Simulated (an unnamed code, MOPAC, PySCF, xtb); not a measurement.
Diatomic P$_{2}$, closed-shell singlet (the spin of the measured ground state).

The constants come from a fifth-degree fit in 1/R (seven points, main isotopes). In def2 and cc sets the state is the lowest found near the PBE0 minimum, followed along R. The singlet is held restricted. HF and MP2 rows in def2 and cc sets belong to the determinant that coupled cluster picked by its CCSD energy.

Run with the unnamed code; MOPAC for PM6 (differences of heats of formation); PySCF for 6-31G* rows; xtb for the GFN methods.

```json
[
 {"level": "PM6", "r_e (Å)": "1.820", "ω_e (cm⁻¹)": "835", "ω_e x_e (cm⁻¹)": "1.0", "α_e (cm⁻¹)": "0.00084", "D_e (eV)": "-"},
 {"level": "GFN1-xTB", "r_e (Å)": "1.909", "ω_e (cm⁻¹)": "916", "ω_e x_e (cm⁻¹)": "3.5", "α_e (cm⁻¹)": "0.0016", "D_e (eV)": "-"},
 {"level": "HF/6-31G*", "r_e (Å)": "1.859", "ω_e (cm⁻¹)": "908", "ω_e x_e (cm⁻¹)": "2.1", "α_e (cm⁻¹)": "0.0011", "D_e (eV)": "-"},
 {"level": "HF/aug-cc-pV(T+d)Z", "r_e (Å)": "1.852", "ω_e (cm⁻¹)": "912", "ω_e x_e (cm⁻¹)": "2.1", "α_e (cm⁻¹)": "0.0011", "D_e (eV)": "-"},
 {"level": "HF/aug-cc-pV(Q+d)Z", "r_e (Å)": "1.850", "ω_e (cm⁻¹)": "914", "ω_e x_e (cm⁻¹)": "2.1", "α_e (cm⁻¹)": "0.0011", "D_e (eV)": "-"},
 {"level": "HF/def2-QZVPP", "r_e (Å)": "1.850", "ω_e (cm⁻¹)": "914", "ω_e x_e (cm⁻¹)": "2.1", "α_e (cm⁻¹)": "0.0011", "D_e (eV)": "-"},
 {"level": "SVWN5/def2-TZVPP", "r_e (Å)": "1.892", "ω_e (cm⁻¹)": "797", "ω_e x_e (cm⁻¹)": "2.5", "α_e (cm⁻¹)": "0.0013", "D_e (eV)": "6.21"},
 {"level": "PBE/def2-TZVPP", "r_e (Å)": "1.905", "ω_e (cm⁻¹)": "782", "ω_e x_e (cm⁻¹)": "2.4", "α_e (cm⁻¹)": "0.0013", "D_e (eV)": "5.28"},
 {"level": "BP86/6-31G*", "r_e (Å)": "1.922", "ω_e (cm⁻¹)": "765", "ω_e x_e (cm⁻¹)": "2.4", "α_e (cm⁻¹)": "0.0013", "D_e (eV)": "-"},
 {"level": "r2SCAN/def2-TZVPP", "r_e (Å)": "1.891", "ω_e (cm⁻¹)": "813", "ω_e x_e (cm⁻¹)": "2.4", "α_e (cm⁻¹)": "0.0013", "D_e (eV)": "4.88"},
 {"level": "B97M-V/def2-TZVPP", "r_e (Å)": "1.884", "ω_e (cm⁻¹)": "827", "ω_e x_e (cm⁻¹)": "2.4", "α_e (cm⁻¹)": "0.0013", "D_e (eV)": "5.34"},
 {"level": "B3LYP/6-31G*", "r_e (Å)": "1.904", "ω_e (cm⁻¹)": "797", "ω_e x_e (cm⁻¹)": "2.4", "α_e (cm⁻¹)": "0.0013", "D_e (eV)": "-"},
 {"level": "B3LYP/def2-TZVPP", "r_e (Å)": "1.889", "ω_e (cm⁻¹)": "811", "ω_e x_e (cm⁻¹)": "2.4", "α_e (cm⁻¹)": "0.0013", "D_e (eV)": "5.02"},
 {"level": "CAM-B3LYP/def2-TZVPP", "r_e (Å)": "1.869", "ω_e (cm⁻¹)": "855", "ω_e x_e (cm⁻¹)": "2.3", "α_e (cm⁻¹)": "0.0012", "D_e (eV)": "4.82"},
 {"level": "wB97X-V/def2-TZVPP", "r_e (Å)": "1.865", "ω_e (cm⁻¹)": "877", "ω_e x_e (cm⁻¹)": "2.1", "α_e (cm⁻¹)": "0.0012", "D_e (eV)": "5.12"},
 {"level": "wB97M-V/def2-TZVPP", "r_e (Å)": "1.869", "ω_e (cm⁻¹)": "861", "ω_e x_e (cm⁻¹)": "2.2", "α_e (cm⁻¹)": "0.0012", "D_e (eV)": "5.19"},
 {"level": "B2PLYP/def2-TZVPP", "r_e (Å)": "1.902", "ω_e (cm⁻¹)": "773", "ω_e x_e (cm⁻¹)": "3.1", "α_e (cm⁻¹)": "0.0015", "D_e (eV)": "4.99"},
 {"level": "MP2/6-31G*", "r_e (Å)": "1.935", "ω_e (cm⁻¹)": "715", "ω_e x_e (cm⁻¹)": "3.9", "α_e (cm⁻¹)": "0.0018", "D_e (eV)": "-"},
 {"level": "MP2/aug-cc-pV(T+d)Z", "r_e (Å)": "1.920", "ω_e (cm⁻¹)": "731", "ω_e x_e (cm⁻¹)": "3.7", "α_e (cm⁻¹)": "0.0017", "D_e (eV)": "-"},
 {"level": "MP2/aug-cc-pV(Q+d)Z", "r_e (Å)": "1.914", "ω_e (cm⁻¹)": "740", "ω_e x_e (cm⁻¹)": "3.7", "α_e (cm⁻¹)": "0.0017", "D_e (eV)": "-"},
 {"level": "MP2/CBS(aug-cc-pV(T+d)Z, aug-cc-pV(Q+d)Z)", "r_e (Å)": "1.911", "ω_e (cm⁻¹)": "745", "ω_e x_e (cm⁻¹)": "3.7", "α_e (cm⁻¹)": "0.0017", "D_e (eV)": "-"},
 {"level": "SCS-MP2/def2-TZVPP", "r_e (Å)": "1.913", "ω_e (cm⁻¹)": "750", "ω_e x_e (cm⁻¹)": "3.6", "α_e (cm⁻¹)": "0.0016", "D_e (eV)": "-"},
 {"level": "SCS-MP2/aug-cc-pV(Q+d)Z", "r_e (Å)": "1.909", "ω_e (cm⁻¹)": "754", "ω_e x_e (cm⁻¹)": "3.5", "α_e (cm⁻¹)": "0.0016", "D_e (eV)": "-"},
 {"level": "CCSD/def2-TZVPP", "r_e (Å)": "1.893", "ω_e (cm⁻¹)": "814", "ω_e x_e (cm⁻¹)": "2.5", "α_e (cm⁻¹)": "0.0013", "D_e (eV)": "4.19"},
 {"level": "CCSD/aug-cc-pV(Q+d)Z", "r_e (Å)": "1.886", "ω_e (cm⁻¹)": "820", "ω_e x_e (cm⁻¹)": "2.5", "α_e (cm⁻¹)": "0.0013", "D_e (eV)": "4.47"},
 {"level": "CCSD/def2-QZVPP", "r_e (Å)": "1.886", "ω_e (cm⁻¹)": "821", "ω_e x_e (cm⁻¹)": "2.5", "α_e (cm⁻¹)": "0.0013", "D_e (eV)": "4.44"},
 {"level": "CCSD(T)/aug-cc-pV(T+d)Z", "r_e (Å)": "1.910", "ω_e (cm⁻¹)": "772", "ω_e x_e (cm⁻¹)": "2.7", "α_e (cm⁻¹)": "0.0014", "D_e (eV)": "4.64"},
 {"level": "CCSD(T)/def2-TZVPP", "r_e (Å)": "1.908", "ω_e (cm⁻¹)": "776", "ω_e x_e (cm⁻¹)": "2.8", "α_e (cm⁻¹)": "0.0014", "D_e (eV)": "4.57"},
 {"level": "CCSD(T)/CBS(aug-cc-pV(T+d)Z, aug-cc-pV(Q+d)Z)", "r_e (Å)": "1.898", "ω_e (cm⁻¹)": "789", "ω_e x_e (cm⁻¹)": "2.7", "α_e (cm⁻¹)": "0.0014", "D_e (eV)": "5.03"},
 {"level": "CCSD(T)/CBS(def2-TZVPP, def2-QZVPP)", "r_e (Å)": "1.898", "ω_e (cm⁻¹)": "789", "ω_e x_e (cm⁻¹)": "2.7", "α_e (cm⁻¹)": "0.0014", "D_e (eV)": "5.01"}
]
```

D_e counts from each atom's lowest state at the same level, without counterpoise or zero-point energy.

Correlated levels freeze the cores. CBS(a, b) extrapolates the correlation energy as X⁻³ and adds the Hartree–Fock energy of set b. Rows in 6-31G* carry no dispersion term and start afresh at each structure (6-31G* with six Cartesian d functions). MP2/6-31G* freezes PySCF's default core. The state reached by PM6 isn't checked.

Doubts at one or more of the structures used: a restricted determinant that unrestricted orbitals would lower (HF/aug-cc-pV(T+d)Z, HF/aug-cc-pV(Q+d)Z, HF/def2-QZVPP, MP2/aug-cc-pV(T+d)Z, MP2/aug-cc-pV(Q+d)Z, MP2/CBS(aug-cc-pV(T+d)Z, aug-cc-pV(Q+d)Z), SCS-MP2/def2-TZVPP, SCS-MP2/aug-cc-pV(Q+d)Z, CCSD/def2-TZVPP, CCSD/aug-cc-pV(Q+d)Z, CCSD/def2-QZVPP, CCSD(T)/aug-cc-pV(T+d)Z, CCSD(T)/def2-TZVPP, CCSD(T)/CBS(aug-cc-pV(T+d)Z, aug-cc-pV(Q+d)Z), CCSD(T)/CBS(def2-TZVPP, def2-QZVPP)).

Measured for the ground state: r_e 1.8934 Å [Huber and Herzberg (1979), NIST Chemistry WebBook]. ω_e 780.77 cm-1, ω_e x_e 2.835 cm-1, B_e 0.30362 cm-1, α_e 0.00149 cm-1 [Irikura, J. Phys. Chem. Ref. Data 36, 389 (2007)]. D_0 5.033 eV [from 0 K enthalpies of formation in NIST CCCBDB].
